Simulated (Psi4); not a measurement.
**HNO (SMILES N=O) at PBE0/def2-TZVPPD**

Aim: the vertical electron affinity of HNO at PBE0/def2-TZVPPD, from 2 runs. 

Program for the calculation: Psi4 1.11.

1 further run of the same task is left out (set aside as unsound or not needed).

**What was measured.**

From NIST CCCBDB, for the gas: dipole moment 1.67 D.

How close the calculation comes is told below.

**1. Starting point**

HNO: 3 atoms, total charge 0, spin state singlet. SMILES: `N=O`. The coordinates come from a PBE0-D4/def2-TZVP relaxation.

Bond lengths: N1–O2 1.190 Å, N1–H3 1.063 Å. Angles: O2–N1–H3 108.9°.

**2. The energy at PBE0/def2-TZVPPD**

Contents of input.inp:

```
memory 2.2 GB

molecule molecule1 {
  0 1
  N
  O 1 r2
  H 1 r3 2 a3

  r2 = 1.189845
  r3 = 1.063359
  a3 = 108.86126
  units angstrom
  symmetry c1
}

set {
  basis                def2-TZVPPD
  reference            rks
  puream               true
  e_convergence        1e-09
  d_convergence        1e-08
  scf_type             pk
  dft_radial_points    99
  dft_spherical_points 590
}

energy_value, wavefunction = energy('pbe0', return_wfn=True)
oeprop(wavefunction, 'QUADRUPOLE', 'MULLIKEN_CHARGES', 'LOWDIN_CHARGES')
```

Launch:

```sh
$ psi4 -n 1 input.inp input.out
```

input.out:

```text
[...]
  Running in c1 symmetry.
[...]
  Nuclear repulsion =   30.697200196618560
[...]
  Multiplicity = 1
[...]
  Nalpha       = 8
  Nbeta        = 8
[...]
    Number of basis functions: 94
[...]
   @RKS iter   1:  -130.33782985404730   -3.13525e-01   3.73149e-03 DIIS/ADIIS
[...]
   @RKS iter  10:  -130.38761839724768   -2.16005e-12   1.22178e-09 DIIS
[...]
    Orbital Energies [Eh]
    ---------------------
    Doubly Occupied:
       1A    -19.295614     2A    -14.514000     3A     -1.224449
       4A     -0.751399     5A     -0.561282     6A     -0.491258
       7A     -0.480457     8A     -0.261460
[...]
  @RKS Final Energy:  -130.38761839724768
   => Energetics <=
    Nuclear Repulsion Energy =             30.6972001966185601
    One-Electron Energy =                -238.5497167184532259
    Two-Electron Energy =                  89.3155553290713158
    DFT Exchange-Correlation Energy =     -11.8506572044843139
    Empirical Dispersion Energy =           0.0000000000000000
    VV10 Nonlocal Energy =                  0.0000000000000000
    Total Energy =                       -130.3876183972476781
[...]
 Multipole Moments:
 ------------------------------------------------------------------------------------
     Multipole            Electronic (a.u.)      Nuclear  (a.u.)        Total (a.u.)
 ------------------------------------------------------------------------------------
 L = 1.  Multiply by 2.5417464519 to convert [e a0] to [Debye]
 Dipole X            :          0.3704209           -0.9126142           -0.5421933
 Dipole Y            :         -0.5399583            0.8826396            0.3426813
 Dipole Z            :         -0.0000000            0.0000000           -0.0000000
 Magnitude           :                                                    0.6414079
 L = 2.  Multiply by 1.3450342976 to convert [e a0^2] to [Debye ang]
 Quadrupole XX       :        -11.6757797            3.4419809           -8.2337988
 Quadrupole XY       :          2.2346357           -3.3462240           -1.1115883
[...]
  Mulliken Charges: (a.u.)
   Center  Symbol    Alpha    Beta     Spin     Total
       1     N     3.48102  3.48102  0.00000  0.03796
       2     O     4.09288  4.09288  0.00000 -0.18577
       3     H     0.42610  0.42610  0.00000  0.14781
   Total alpha =  8.00000, Total beta =  8.00000, Total charge =  0.00000
  Lowdin Charges: (a.u.)
   Center  Symbol    Alpha    Beta     Spin     Total
       1     N     3.44130  3.44130  0.00000  0.11740
       2     O     4.01209  4.01209  0.00000 -0.02418
       3     H     0.54661  0.54661  0.00000 -0.09322
[...]
```

Run time: 15 s. Hardware: 1 thread of Intel Xeon at 2.50GHz (Skylake/Cascade Lake), shared host; peak memory 0.8 GiB.

**3. The doublet anion: energy and gradient at UPBE0/def2-TZVPPD**

Contents of hno.dat:

```
memory 2200 mb

molecule mol {
  -1 2
  N     -0.53611530     0.59108743    -0.22140031
  O      1.42731014     0.75059922     0.86265998
  H     -0.89119484    -1.34166775    -0.64127856
  units bohr
  symmetry c1
  no_reorient
  no_com
}

set {
  basis def2-TZVPPD
  reference uks
  puream true
  e_convergence 1e-09
  d_convergence 1e-08
  scf_type pk
  dft_radial_points 99
  dft_spherical_points 590
  maxiter 100
}

result = gradient('pbe0')
```

Launch:

```sh
$ psi4 -n 1 hno.dat hno.out
```

hno.out:

```text
[...]
  Running in c1 symmetry.
[...]
  Nuclear repulsion =   30.697191757255840
[...]
  Multiplicity = 2
[...]
  Nalpha       = 9
  Nbeta        = 8
[...]
    Number of basis functions: 94
[...]
   @UKS iter   1:  -130.14146638393856   -1.17163e-01   7.64707e-03 DIIS/ADIIS
[...]
   @UKS iter  14:  -130.38657323744368   -5.62750e-12   4.31198e-09 DIIS
[...]
   @S^2 Observed:                7.555528478E-01
[...]
    Orbital Energies [Eh]
    ---------------------
    Alpha Occupied:
       1A    -18.920817     2A    -14.135734     3A     -0.878233
       4A     -0.424388     5A     -0.228458     6A     -0.187378
       7A     -0.148608     8A      0.063389     9A      0.099899
    Alpha Virtual:
      10A      0.210890    11A      0.221616    12A      0.250151
      13A      0.259566    14A      0.318850    15A      0.344388
      16A      0.366512    17A      0.418230    18A      0.455698
      19A      0.522259    20A      0.522504    21A      0.566125
      22A      0.619884    23A      0.628508    24A      0.645374
      25A      0.659152    26A      0.678266    27A      0.697985
[...]
  @UKS Final Energy:  -130.38657323744368
   => Energetics <=
    Nuclear Repulsion Energy =             30.6971917572558404
    One-Electron Energy =                -244.1169559602050754
    Two-Electron Energy =                  95.1382007608659279
    DFT Exchange-Correlation Energy =     -12.1050097953603810
    Empirical Dispersion Energy =           0.0000000000000000
    VV10 Nonlocal Energy =                  0.0000000000000000
    Total Energy =                       -130.3865732374436845
[...]
 Multipole Moments:
 ------------------------------------------------------------------------------------
     Multipole            Electronic (a.u.)      Nuclear  (a.u.)        Total (a.u.)
 ------------------------------------------------------------------------------------
 L = 1.  Multiply by 2.5417464519 to convert [e a0] to [Debye]
 Dipole X            :         -7.0431609            6.7744792           -0.2686817
 Dipole Y            :         -9.6317127            8.8007380           -0.8309747
 Dipole Z            :         -4.9536643            4.7101991           -0.2434652
 Magnitude           :                                                    0.9066334
[...]
  -Total Gradient:
     Atom            X                  Y                   Z
    ------   -----------------  -----------------  -----------------
       1        0.131883708487     0.007253283630     0.072409658251
       2       -0.139585305077    -0.017135227329    -0.077750111491
       3        0.007702436638     0.009881801919     0.005340892361
[...]
```

It took 40 s on 1 thread of Intel Xeon at 2.50GHz (Skylake/Cascade Lake), shared host; peak memory 0.8 GiB.

**4. Outcome**

Level: PBE0/def2-TZVPPD.

| quantity | value |
| --- | --- |
| singlet HNO: total energy | -130.38762 Eh |
| singlet HNO: dipole moment | 1.63 D |
| singlet HNO: HOMO energy | -7.11 eV |
| singlet HNO: LUMO energy | -2.82 eV |
| singlet HNO: HOMO–LUMO gap | 4.29 eV |
| doublet anion: total energy | -130.38657 Eh |
| doublet anion: HOMO energy (highest over α and β) | 2.72 eV |
| doublet anion: LUMO energy (lowest over α and β) | 5.74 eV |
| doublet anion: ⟨S²⟩ | 0.756 |
| doublet anion: largest force on an atom | 8.263 eV/Å |
| vertical electron affinity (to the doublet anion) | -0.028 eV |

In words: The anion lies 0.03 eV (0.7 kcal/mol) above the neutral: the electron isn't bound at this level, and such a value depends on the basis. At PBE0/def2-TZVPPD: Experiment gives 1.67 D for the dipole moment (NIST CCCBDB), so the computed value is 0.04 D (2.4 %) too low. The HOMO (doublet anion) lies at positive energy, 2.72 eV; only total energies tell whether the electron is bound.
